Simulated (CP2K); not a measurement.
# PM3 run of PF3 (phosphorus trifluoride)

What is the vertical electron affinity of PF3 (phosphorus trifluoride) at PM3? 

The results are computed with CP2K 2026.2.

4 further runs of the same task are left out: 2 that didn't finish, 2 set aside as unsound or not needed.

**Measured values to compare with.**

NIST CCCBDB quotes, for the gas: dipole moment 1.03 D.

The runs below are set against these values where they give the same quantity.

## Step 1: The system as given

PF3: 4 atoms, total charge 0, spin state singlet. SMILES: `FP(F)F`. The coordinates come from a PBE0-D4/def2-TZVP relaxation.

Bond lengths: F1–P2 1.572 Å, P2–F3 1.572 Å, P2–F4 1.572 Å. Angles: F1–P2–F3 97.6°, F1–P2–F4 97.6°, F3–P2–F4 97.6°.

## Step 2: The energy at PM3

gas.inp

```
&GLOBAL
   PROJECT_NAME gas
   RUN_TYPE ENERGY
   PRINT_LEVEL MEDIUM
&END GLOBAL
&FORCE_EVAL
   METHOD Quickstep
   &DFT
      CHARGE 0
      MULTIPLICITY 1
      &QS
         METHOD PM3
         EPS_DEFAULT 1.0E-10
         &SE
            &COULOMB
               CUTOFF [angstrom] 50
               RC_RANGE [angstrom] 0
            &END COULOMB
            &EXCHANGE
               CUTOFF [angstrom] 50
               RC_RANGE [angstrom] 0
            &END EXCHANGE
         &END SE
      &END QS
      &POISSON
         PERIODIC NONE
         POISSON_SOLVER ANALYTIC
      &END POISSON
      &SCF
         SCF_GUESS ATOMIC
         EPS_SCF 1.0E-07
         MAX_SCF 50
         &OT ON
            MINIMIZER CG
            PRECONDITIONER FULL_ALL
         &END OT
         &OUTER_SCF
            EPS_SCF 1.0E-07
            MAX_SCF 8
         &END OUTER_SCF
      &END SCF
      &PRINT
         &MOMENTS
            PERIODIC F
            REFERENCE COM
            MAX_MOMENT 1
         &END MOMENTS
         &MO_CUBES
            NLUMO 3
            NHOMO -1
            WRITE_CUBE F
         &END MO_CUBES
         &HIRSHFELD OFF
         &END HIRSHFELD
      &END PRINT
   &END DFT
   &SUBSYS
      &CELL
         ABC [angstrom] 13.9 13.7 13.6
         PERIODIC NONE
      &END CELL
      &COORD
         UNIT bohr
         F      1.5767875    -1.2532664     1.6525655
         P     -0.5621935     0.5945078     0.7413396
         F     -2.0067002    -1.3161942    -1.0145940
         F      0.9921062     1.9751417    -1.3795001
      &END COORD
      &TOPOLOGY
         &CENTER_COORDINATES
         &END CENTER_COORDINATES
      &END TOPOLOGY
   &END SUBSYS
&END FORCE_EVAL
```

Run with:

```
$ OMP_NUM_THREADS=1 cp2k.psmp gas.inp > gas.out
```

What it wrote:

```text
CP2K| version string:                                       CP2K version 2026.2
[...]
 GLOBAL| Method name                                                        CP2K
[...]
 GLOBAL| Run type                                                         ENERGY
[...]
                             - Atoms:                                          4
[...]
                             - Spherical basis functions:                     16
[...]
 Number of electrons:                                                         26
[...]
     1 OT CG       0.15E+00    0.0     0.28401974       -51.5163422117 -5.15E+01
[...]
    28 OT CG       0.60E-01    0.0     0.00000008       -53.1820973827 -3.06E-13
  *** SCF run converged in    28 steps ***
  Core-core repulsion energy [eV]:                           1464.26666819664320
  Core Hamiltonian energy [eV]:                             -2531.32169219485013
  Two-electron integral energy [eV]:                         -760.20688435660202
  Electronic energy [eV]:                                   -2911.42513437315120
  Total energy [eV]:                                        -1447.15846617650823
  Atomic reference energy [eV]:                              1436.24514969027609
  Heat of formation [kcal/mol]:                              -251.66707677494313
[...]
 SE_DIPOLE| Moment [Debye]          1.07558140      -1.13764762      -1.41884027
 SE_DIPOLE| Derivative [a.u.]       0.00000000       0.00000000       0.00000000
 *** WARNING in qs_scf_post_se.F:140 :: Printing of MO cube files not ***
 *** implemented for Semi-Empirical method.                           ***
 ENERGY| Total FORCE_EVAL ( QS ) energy [hartree]            -53.182097382666946
[...]
```

Wall time 0.4 s (1 thread of Arm Neoverse V2, shared host).

## Step 3: The doublet anion at the same level

qs.inp

```
&GLOBAL
   PROJECT qs
   RUN_TYPE ENERGY
   PRINT_LEVEL MEDIUM
&END

&FORCE_EVAL
   METHOD QUICKSTEP
   &DFT
      CHARGE -1
      MULTIPLICITY 2
      UKS T
      ! Quickstep
      &QS
         METHOD PM3
         EPS_DEFAULT 1.0E-10
         &SE
            &COULOMB
               CUTOFF [angstrom] 50
               RC_RANGE [angstrom] 0
            &END
            &EXCHANGE
               CUTOFF [angstrom] 50
               RC_RANGE [angstrom] 0
            &END
         &END
      &END
      ! cluster boundary conditions
      &POISSON
         PERIODIC NONE
         POISSON_SOLVER ANALYTIC
      &END
      &SCF
         SCF_GUESS ATOMIC
         EPS_SCF 1.0E-07
         MAX_SCF 50
         &OT ON
            MINIMIZER CG
            PRECONDITIONER FULL_ALL
         &END
         &OUTER_SCF
            EPS_SCF 1.0E-07
            MAX_SCF 8
         &END
      &END
      &PRINT
         &MOMENTS
            PERIODIC F
            REFERENCE COM
            MAX_MOMENT 1
         &END
         &MO_CUBES
            NLUMO 3
            NHOMO -1
            WRITE_CUBE F
         &END
         &HIRSHFELD OFF
         &END
      &END
   &END
   ! structure
   &SUBSYS
      ! box in angstrom
      &CELL
         ABC [angstrom] 13.9 13.7 13.6
         PERIODIC NONE
      &END
      &COORD
         UNIT bohr
         F      1.5767875    -1.2532664     1.6525655
         P     -0.5621935     0.5945078     0.7413396
         F     -2.0067002    -1.3161942    -1.0145940
         F      0.9921062     1.9751417    -1.3795001
      &END
      &TOPOLOGY
         &CENTER_COORDINATES
         &END
      &END
   &END
&END
```

Run with:

```
$ OMP_NUM_THREADS=1 cp2k.psmp qs.inp > qs.out
```

What it wrote:

```text
CP2K| version string:                                       CP2K version 2026.2
[...]
 GLOBAL| Method name                                                        CP2K
[...]
 GLOBAL| Run type                                                         ENERGY
[...]
                             - Atoms:                                          4
[...]
                             - Spherical basis functions:                     16
[...]
 Number of electrons:                                                         14
[...]
     1 OT CG       0.15E+00    0.0     0.12506504       -51.8488021912 -5.18E+01
[...]
    17 OT CG       0.97E+00    0.0     0.00000006       -53.1493097229 -6.69E-12
  *** SCF run converged in    17 steps ***
  Core-core repulsion energy [eV]:                           1464.26666819664320
  Core Hamiltonian energy [eV]:                             -2569.64242411671012
  Two-electron integral energy [eV]:                         -681.78102532275659
  Electronic energy [eV]:                                   -2910.53293677808824
  Total energy [eV]:                                        -1446.26626858144505
  Atomic reference energy [eV]:                              1436.24514969027609
  Heat of formation [kcal/mol]:                              -231.09250982836761
[...]
 SE_DIPOLE| Moment [Debye]         -0.56917872      -0.99754228      -0.95240096
 SE_DIPOLE| Derivative [a.u.]       0.00000000       0.00000000       0.00000000
 *** WARNING in qs_scf_post_se.F:140 :: Printing of MO cube files not ***
 *** implemented for Semi-Empirical method.                           ***
 ENERGY| Total FORCE_EVAL ( QS ) energy [hartree]            -53.149309722922546
[...]
```

It took 1.1 s on 1 thread of Arm Neoverse V2, shared host.

## Step 4: Outcome

Level: PM3.

```
                                         quantity            value
                        singlet PF3: total energy     -53.18210 Eh
                       singlet PF3: dipole moment           2.11 D
                   singlet PF3: heat of formation  -251.7 kcal/mol
                      doublet anion: total energy     -53.14931 Eh
                 doublet anion: heat of formation  -231.1 kcal/mol
vertical electron affinity (to the doublet anion)        -0.892 eV
```

In words: The anion lies 0.89 eV (86.1 kJ/mol) above the neutral: the electron isn't bound at this level. Experiment gives 1.03 D for the dipole moment (NIST CCCBDB), so the computed value is 1.08 D (105 %) too high.
